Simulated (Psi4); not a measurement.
# H2O2 (hydrogen peroxide) at BHLYP/def2-TZVPP

What is the energy change on altering one bond length of H2O2 (hydrogen peroxide) at BHLYP/def2-TZVPP? Input form: a Python script.

The results are computed with Psi4 1.11.

**What is known from experiment.**

Hydrogen peroxide is a twisted chain in which a single O–O bond joins two hydroxyl groups turned out of a common plane. In the gas the O–O bond is 1.4518 ± 0.0006 Å long and the O–H bond 0.962 ± 0.001 Å, with an H–O–O angle of 100.0 ± 0.1° and a dihedral angle of 113.7 ± 0.2° [2]. These are equilibrium parameters, fitted to the rotational constants of HOOH, HOOD and DOOD after coupled-cluster corrections for vibration [2]. They can be compared directly with a computed minimum, though they are not wholly independent of theory.

The measured rotational constants describe the vibrating molecule. For the ground state of HOOH, A, B and C are 301730.35, 26168.41 and 25158.11 MHz, and for DOOD 165084.51, 23328.73 and 22018.50 MHz, all quoted from earlier work [2]. Vibrational averaging places them below the constants of the static equilibrium structure, so a calculation at the minimum should give larger ones.

The two hydroxyl groups can also tunnel through the trans barrier between mirror-image forms, which splits the ground state. In HOOD, studied by submillimetre and far-infrared spectroscopy in a flowing gas of mixed isotopologues at room temperature, the splitting is 173461.54 ± 0.02 MHz [2], or roughly 6 cm⁻¹. The fit includes interaction between the two sublevels and gives each its own constants: A, B and C are 212836.71, 24848.38 and 23397.99 MHz in the lower, and 212665.34, 24812.97 and 23447.92 MHz in the upper, with fit uncertainties below 0.1 MHz [2]. A static calculation has no such splitting; it appears only when the torsional motion is solved on the potential. It also depends strongly on isotope, and in HOOH is roughly twice as large.

The infrared bands belong to H₂O₂ in ices and are doubtful as frequencies of the free molecule. After electron-irradiated water ice had been warmed to 170 K and most of the water had sublimed, the residue showed the asymmetric bend at 1389 cm⁻¹, the symmetric bend at 1454 cm⁻¹ and their combination at 2848 cm⁻¹ [3]. In the crystalline water ice at 12 K the combination band lay at 2851 ± 2 cm⁻¹ and was about 45 cm⁻¹ wide [3]. Hydrogen bonding stiffens the bends, the asymmetric one most, and so puts them well above their gas-phase positions. H₂¹⁸O₂, formed at 10 K in an ice grown from acetylene, ¹⁸O₂ and hydrogen atoms, absorbed at 832 and 1384 cm⁻¹ in reflection–absorption spectra [1]; the lower band is probably the O–O stretch.

Sources

[1] "Formation of complex molecules in translucent clouds: Acetaldehyde, vinyl alcohol, ketene, and ethanol via nonenergetic processing of C2H2 ice" (2020, arXiv:2002.06971)
[2] "Accidental Interaction in the Torsional Spectrum of Singly Deuterated Hydrogen Peroxide HOOD" (2021, arXiv:2105.09186)
[3] "Formation of Hydrogen, Oxygen, and Hydrogen Peroxide in Electron Irradiated Crystalline Water Ice" (2005, arXiv:astro-ph/0511548)

This is context; the session makes no direct comparison.

## 1. The structure to begin with

H2O2 has 4 atoms, charge 0, and is taken as a singlet. As SMILES, `OO`. The shape is that of a PBE0-D4/def2-TZVP optimisation.

Bond lengths: O1–O2 1.426 Å, O1–H3 0.965 Å, O2–H4 0.965 Å. Angles: O1–O2–H4 101.1°, O2–O1–H3 101.1°.

## 2. Energy and gradient at BHLYP/def2-TZVPP

Contents of h2o2.xyz:

```xyz
4
H2O2
O     -0.486800    -0.581100     0.030600
O      0.048300     0.728400     0.206900
H      0.186400    -1.117000     0.467400
H      0.252100     0.969800    -0.704900
```

Contents of run.py:

```python
import psi4

psi4.set_memory(1600000000)
psi4.set_num_threads(1)
psi4.set_output_file('run.log', False)

with open('h2o2.xyz') as f:
    atoms = ''.join(f.readlines()[2:])
mol = psi4.geometry('0 1\n' + atoms + 'symmetry c1')

psi4.set_options(dict(puream=True, e_convergence=1e-09, d_convergence=1e-08, scf_type='pk', dft_radial_points=99, dft_spherical_points=590))

result, w = psi4.gradient("bhhlyp/def2-TZVPP", molecule=mol, return_wfn=True)
print('gradient / Eh bohr^-1')
print(result.np.round(6))
print(f'energy = {w.energy():.10f} Eh')
```

The run is started by

```console
$ python run.py
```

run.log:

```text
[...]
  Running in c1 symmetry.
[...]
  Nuclear repulsion =   37.283118773714371
[...]
  Multiplicity = 1
[...]
  Nalpha       = 9
  Nbeta        = 9
[...]
    Number of basis functions: 90
[...]
   @RKS iter   1:  -151.46440063213220   -5.05536e-01   4.88853e-03 ADIIS/DIIS
[...]
   @RKS iter  11:  -151.53624293736758   -2.35900e-12   3.35491e-09 DIIS
[...]
    Orbital Energies [Eh]
    ---------------------
    Doubly Occupied:
       1A    -19.744242     2A    -19.744092     3A     -1.275433
       4A     -1.026029     5A     -0.618536     6A     -0.590408
       7A     -0.512091     8A     -0.407028     9A     -0.369580
[...]
  @RKS Final Energy:  -151.53624293736758
   => Energetics <=
    Nuclear Repulsion Energy =             37.2831187737143708
    One-Electron Energy =                -282.4083557942916514
    Two-Electron Energy =                 102.8361579955064968
    DFT Exchange-Correlation Energy =      -9.2471639122967719
    Empirical Dispersion Energy =           0.0000000000000000
    VV10 Nonlocal Energy =                  0.0000000000000000
    Total Energy =                       -151.5362429373675752
[...]
 Multipole Moments:
 ------------------------------------------------------------------------------------
     Multipole            Electronic (a.u.)      Nuclear  (a.u.)        Total (a.u.)
 ------------------------------------------------------------------------------------
 L = 1.  Multiply by 2.5417464519 to convert [e a0] to [Debye]
 Dipole X            :         -0.1579917            0.7731780            0.6151863
 Dipole Y            :          0.0530731           -0.2596362           -0.2065631
 Dipole Z            :          0.0855852           -0.4187680           -0.3331828
 Magnitude           :                                                    0.7294746
[...]
  -Total Gradient:
     Atom            X                  Y                   Z
    ------   -----------------  -----------------  -----------------
       1       -0.012129488336     0.000139629697    -0.007435239011
       2        0.000533770483     0.003762683511     0.013723232347
       3        0.009175754644    -0.006158919386     0.005704992179
       4        0.002419821542     0.002256653831    -0.011992909204
[...]
```

On the terminal:

```text
gradient / Eh bohr^-1
[[-0.012129  0.00014  -0.007435]
 [ 0.000534  0.003763  0.013723]
 [ 0.009176 -0.006159  0.005705]
 [ 0.00242   0.002257 -0.011993]]
energy = -151.5362429374 Eh
```

Wall time 13 s (1 thread of AMD EPYC 7B13 (Zen 3), shared host); peak memory 0.88 GiB.

## 3. The distorted shape: a single-point energy at BHLYP/def2-TZVPP

Contents of calc.py:

```python
import psi4

psi4.set_memory(1600000000)
psi4.set_num_threads(1)
psi4.set_output_file('run.log', False)

molecule = psi4.geometry("""
0 1
O     -1.025388    -0.152357    -0.318858
O     -0.490288     1.157143    -0.142558
H      0.186400    -1.117000     0.467400
H     -0.286488     1.398543    -1.054358
symmetry c1
no_reorient
no_com
""")

psi4.set_options({
    'basis': 'def2-TZVPP',
    'puream': True,
    'e_convergence': 1e-09,
    'd_convergence': 1e-08,
    'scf_type': 'pk',
    'dft_radial_points': 99,
    'dft_spherical_points': 590,
})

E, wfn = psi4.energy('bhhlyp', molecule=molecule, return_wfn=True)
print(f'bhhlyp energy: {E:.10f} Eh')
```

The run is started by

```console
$ python calc.py
```

run.log:

```text
[...]
  Running in c1 symmetry.
[...]
  Nuclear repulsion =   34.752696478927760
[...]
  Multiplicity = 1
[...]
  Nalpha       = 9
  Nbeta        = 9
[...]
    Number of basis functions: 90
[...]
   @RKS iter   1:  -151.22833394138519   -5.66713e-01   5.86139e-03 DIIS/ADIIS
[...]
   @RKS iter  13:  -151.38562943530513   -2.17995e-11   6.67309e-09 DIIS
[...]
    Orbital Energies [Eh]
    ---------------------
    Doubly Occupied:
       1A    -19.781384     2A    -19.752580     3A     -1.256402
       4A     -0.976334     5A     -0.602210     6A     -0.520991
       7A     -0.502636     8A     -0.385300     9A     -0.345731
[...]
  @RKS Final Energy:  -151.38562943530513
   => Energetics <=
    Nuclear Repulsion Energy =             34.7526964789277599
    One-Electron Energy =                -277.4469607536819353
    Two-Electron Energy =                 100.4503183414277743
    DFT Exchange-Correlation Energy =      -9.1416835019787328
    Empirical Dispersion Energy =           0.0000000000000000
    VV10 Nonlocal Energy =                  0.0000000000000000
    Total Energy =                       -151.3856294353051339
[...]
 Multipole Moments:
 ------------------------------------------------------------------------------------
     Multipole            Electronic (a.u.)      Nuclear  (a.u.)        Total (a.u.)
 ------------------------------------------------------------------------------------
 L = 1.  Multiply by 2.5417464519 to convert [e a0] to [Debye]
 Dipole X            :         23.7758616          -23.1028392            0.6730224
 Dipole Y            :        -15.8536055           15.7222020           -0.1314035
 Dipole Z            :          7.7787319           -8.0847888           -0.3060569
 Magnitude           :                                                    0.7509307
[...]
```

On the terminal:

```text
bhhlyp energy: -151.3856294353 Eh
```

Run time: 9.9 s. Hardware: 1 thread of AMD EPYC 7B13 (Zen 3), shared host; peak memory 0.85 GiB.

## 4. Outcome

Level: BHLYP/def2-TZVPP.

| quantity | value |
| --- | --- |
| first shape: total energy | -151.53624 Eh |
| first shape: dipole moment | 1.85 D |
| first shape: HOMO energy | -10.06 eV |
| first shape: LUMO energy | 1.54 eV |
| first shape: HOMO–LUMO gap | 11.60 eV |
| first shape: largest force on an atom | 0.732 eV/Å |
| distorted shape: total energy | -151.38563 Eh |
| distorted shape: dipole moment | 1.91 D |
| distorted shape: HOMO energy | -9.41 eV |
| distorted shape: LUMO energy | -2.67 eV |
| distorted shape: HOMO–LUMO gap | 6.73 eV |
| energy change with the O1–H3 bond stretched from 0.965 to 1.737 Å | 4.098 eV |

With the O1–H3 bond stretched from 0.965 to 1.737 Å the energy rises by 4.10 eV (95 kcal/mol). The first shape isn't relaxed at this level, so the change isn't measured from a minimum. A restricted reference can't describe the breaking bond well at this length. The largest force (first shape) is 0.73 eV/Å: the shape isn't a stationary point for this species at this level.
